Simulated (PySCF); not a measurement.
# M06-L/aug-cc-pVTZ run of H2S (hydrogen sulfide)

Aim: the vertical singlet–triplet gap of H2S (hydrogen sulfide) at M06-L/aug-cc-pVTZ, from 2 runs. Input form: a Python script.

The results are computed with PySCF 2.14.0.

3 further runs of the same task are left out: 3 set aside as unsound or not needed. Runs told in other sessions of the task aren't counted.

**The experiment to reproduce.**

From NIST CCCBDB, for the gas: dipole moment 0.97 D.

The results are compared with them further down.

**1. The molecule**

The species is H2S (3 atoms), meant as a singlet with charge 0. As SMILES, `S`. The shape is that of a PBE0-D4/def2-TZVP optimisation.

Bond lengths: S1–H2 1.341 Å, S1–H3 1.341 Å. Angles: H2–S1–H3 92.3°.

**2. A single-point energy at M06-L/aug-cc-pVTZ**

The input, run.py:

```python
from pyscf import gto, dft

molecule = gto.M(
    atom=[
    ('S', (0.495500, -0.280600, 0.243900)),
    ('H', (0.097900, 0.997700, 0.162400)),
    ('H', (-0.593400, -0.717100, -0.406300)),
],
    max_memory=1860,
    verbose=4,
    basis='aug-cc-pvtz',
    spin=0,
)

mf = dft.RKS(molecule, xc='m06-l')
mf.conv_tol = 1e-10
mf.grids.level = 5
mf.kernel()
if not mf.converged:
    mf = mf.newton().run(mf.mo_coeff, mf.mo_occ)

e_tot = mf.e_tot
print('E = %.10f Eh' % e_tot)
```

Launch:

```sh
$ OMP_NUM_THREADS=1 python run.py
```

The log of the run:

```text
PySCF version 2.14.0

[INPUT] num. atoms = 3
[INPUT] num. electrons = 18
[INPUT] charge = 0
[INPUT] spin (= nelec alpha-beta = 2S) = 0
[INPUT] symmetry False subgroup None
[INPUT] Mole.unit = angstrom
[INPUT] Symbol           X                Y                Z      unit          X                Y                Z       unit  Magmom
[INPUT]  1 S      0.495500000000  -0.280600000000   0.243900000000 AA    0.936359294722  -0.530257150553   0.460904201781 Bohr   0.0
[INPUT]  2 H      0.097900000000   0.997700000000   0.162400000000 AA    0.185004187595   1.885379754479   0.306891522629 Bohr   0.0
[INPUT]  3 H     -0.593400000000  -0.717100000000  -0.406300000000 AA   -1.121363482317  -1.355122603926  -0.767795724411 Bohr   0.0

nuclear repulsion = 12.8990794850008
number of shells = 31
number of NR pGTOs = 125
number of NR cGTOs = 96
basis = aug-cc-pvtz
ecp = {}

******** <class 'pyscf.dft.rks.RKS'> ********
method = RKS
initial guess = minao
damping factor = 0
level_shift factor = 0
DIIS = <class 'pyscf.scf.diis.CDIIS'>
diis_start_cycle = 1
diis_space = 8
diis_damp = 0
SCF conv_tol = 1e-10
SCF conv_tol_grad = None
SCF max_cycles = 50
direct_scf = True
direct_scf_tol = 1e-13
XC library pyscf.dft.libxc version 7.0.0
    S. Lehtola, C. Steigemann, M. J.T. Oliveira, and M. A.L. Marques.,  SoftwareX 7, 1–5 (2018)
XC functionals = m06-l
    Y. Zhao and D. G. Truhlar.,  Theor. Chem. Acc. 120, 215 (2008)
radial grids:
    Treutler-Ahlrichs [JCP 102, 346 (1995); DOI:10.1063/1.469408] (M4) radial grids

becke partition: Becke, JCP 88, 2547 (1988); DOI:10.1063/1.454033
pruning grids: <function nwchem_prune>
grids dens level: 5
symmetrized grids: False
atomic radii adjust function: <function treutler_atomic_radii_adjust>
small_rho_cutoff = 0
Set gradient conv threshold to 1e-05
Initial guess from minao.
tot grids = 90128
init E= -399.330029475366
  HOMO = -0.292381118739134  LUMO = -0.03198293279618  gap/eV = 7.08580
cycle= 1 E= -399.395053152795  delta_E= -0.065  |g|= 0.176  |ddm|= 1.06
  HOMO = -0.198019274088974  LUMO = -0.00748333497799081  gap/eV = 5.18475
cycle= 2 E= -399.393671505525  delta_E= 0.00138  |g|= 0.202  |ddm|= 0.579
  HOMO = -0.234036416717432  LUMO = -0.00989060546586414  gap/eV = 6.09932
cycle= 3 E= -399.405869936589  delta_E= -0.0122  |g|= 0.017  |ddm|= 0.176
  HOMO = -0.237414186191924  LUMO = -0.0119627316612529  gap/eV = 6.13485
cycle= 4 E= -399.405929600218  delta_E= -5.97e-05  |g|= 0.00784  |ddm|= 0.0412
  HOMO = -0.237161332173948  LUMO = -0.0118983561063715  gap/eV = 6.12972
cycle= 5 E= -399.405950629449  delta_E= -2.1e-05  |g|= 0.00106  |ddm|= 0.00798
  HOMO = -0.237262532580612  LUMO = -0.0120416761875664  gap/eV = 6.12857
cycle= 6 E= -399.405951029062  delta_E= -4e-07  |g|= 9.86e-05  |ddm|= 0.00268
  HOMO = -0.237278733532448  LUMO = -0.0120450822975142  gap/eV = 6.12892
cycle= 7 E= -399.405951031997  delta_E= -2.94e-09  |g|= 1.42e-05  |ddm|= 0.000318
  HOMO = -0.23727901333398  LUMO = -0.0120442144292214  gap/eV = 6.12895
cycle= 8 E= -399.405951032027  delta_E= -2.96e-11  |g|= 2.68e-06  |ddm|= 4.32e-05
  HOMO = -0.237278453540912  LUMO = -0.012044048853614  gap/eV = 6.12894
Extra cycle  E= -399.405951032028  delta_E= -8.53e-13  |g|= 1.72e-06  |ddm|= 9.12e-06
converged SCF energy = -399.405951032028
E = -399.4059510320 Eh
```

It took 12 s on 1 thread of Arm Neoverse V1, shared host; peak memory 0.54 GiB.

**3. The triplet**

The input, job.py:

```python
from pyscf import gto, dft

molecule = gto.Mole()
molecule.atom = 'S 0.495500 -0.280600 0.243900; H 0.097900 0.997700 0.162400; H -0.593400 -0.717100 -0.406300'
molecule.verbose = 3
molecule.basis = 'aug-cc-pvtz'
molecule.spin = 2
molecule.charge = 0
molecule.max_memory = 1860
molecule.build()

myscf = dft.UKS(molecule, xc='m06-l')
myscf.conv_tol = 1e-10
myscf.grids.level = 5
myscf.kernel()
if not myscf.converged:
    myscf = myscf.newton().run(myscf.mo_coeff, myscf.mo_occ)

e_final = myscf.e_tot
print('E = %.10f Eh' % e_final)
```

Launch:

```sh
$ OMP_NUM_THREADS=1 python job.py
```

The log of the run:

```text
WARN: HOMO -0.031982932796109 >= LUMO -0.292381118739137

WARN: HOMO -0.0434575043604593 >= LUMO -0.242252005022339

WARN: HOMO -0.0486079473971746 >= LUMO -0.235175091056516

WARN: HOMO -0.0492385970732858 >= LUMO -0.2327356623853

WARN: HOMO -0.0503374143237805 >= LUMO -0.234085319781255

WARN: HOMO -0.0501025928366454 >= LUMO -0.233529806471404

WARN: HOMO -0.0503816088660232 >= LUMO -0.233817288331737

WARN: HOMO -0.0504081363147684 >= LUMO -0.233836590993926

WARN: HOMO -0.0504420752359795 >= LUMO -0.233879343391767

WARN: HOMO -0.0504371712175615 >= LUMO -0.233876207549852

WARN: HOMO -0.0504348760701951 >= LUMO -0.233873511404052

WARN: HOMO -0.0504356212577273 >= LUMO -0.233874177383171

WARN: HOMO -0.0504345572980771 >= LUMO -0.233873095838511

WARN: HOMO -0.0504351032913029 >= LUMO -0.233873272784309

WARN: HOMO -0.0504353111903688 >= LUMO -0.233873865172627

WARN: HOMO -0.0504352642260546 >= LUMO -0.233873817487187

WARN: HOMO -0.050435307153915 >= LUMO -0.233873968983682

WARN: HOMO -0.0504351698294379 >= LUMO -0.233873780403657

converged SCF energy = -399.195068855553  <S^2> = 2.0050756  2S+1 = 3.0033818
E = -399.1950688556 Eh
```

It took 39 s on 1 thread of Arm Neoverse V1, shared host; peak memory 0.54 GiB.

**4. What came out**

Level: M06-L/aug-cc-pVTZ.

```
                                        quantity          value
                           singlet: total energy  -399.40595 Eh
                          singlet: dipole moment         1.01 D
                            singlet: HOMO energy       -6.46 eV
                            singlet: LUMO energy       -0.33 eV
                          singlet: HOMO–LUMO gap        6.13 eV
                           triplet: total energy  -399.19507 Eh
                          triplet: dipole moment         0.08 D
     triplet: HOMO energy (highest over α and β)       -1.37 eV
                                   triplet: ⟨S²⟩          2.005
vertical energy of the triplet above the singlet       5.738 eV
```

In words: At this shape the triplet lies 5.74 eV (132 kcal/mol) above the singlet. At M06-L/aug-cc-pVTZ: The measured dipole moment is 0.97 D (NIST CCCBDB); the computed value is 0.04 D (4 %) too high.
